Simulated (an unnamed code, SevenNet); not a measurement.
# Equilibrium lattice constant a of fcc Pb: levels of theory against measurement

Reference value: 4.902 Å (measured, low-temperature or extrapolated to 0 K; zero-point anharmonic expansion removed, sources range from 4.902 to 4.912; as tabulated in Csonka et al. (2009), arXiv:0903.4037).

Task: Which of these levels comes closest to the reference?
A) PBE-D3(BJ) (unnamed code)
B) PBE (unnamed code)
C) SevenNet-l3i5 (SevenNet)
D) r²SCAN (unnamed code)

Result: A, PBE-D3(BJ) (unnamed code)

```tsv
level (code)	value (Å)	error (%)
SevenNet-l3i5 (SevenNet)	5.039	+2.79
PBE (unnamed code)	5.040	+2.82
PBE-D3(BJ) (unnamed code)	4.959	+1.16
r²SCAN (unnamed code)	4.994	+1.88
```

Closest of these to the reference: PBE-D3(BJ) (+1.16 %). Farthest off: SevenNet-l3i5 (+2.79 %), PBE (+2.82 %). Every level misses the reference by more than 1 %. All 4 levels lie above the reference. In the cell relaxed with PBE-D3(BJ), an interatomic distance lies near a switch of the dispersion term, which can shift that level's lattice constant.

Density-functional levels without +SOC have no spin–orbit coupling. Cutoffs and k meshes differ between the levels. The unnamed code's density-functional and Hartree–Fock values are scalar-relativistic unless marked +SOC, with PAW data made under PBE.

Machine-learned potentials (SevenNet-l3i5) are trained on DFT data, which may include these solids.

Differences are worked out from the printed values.
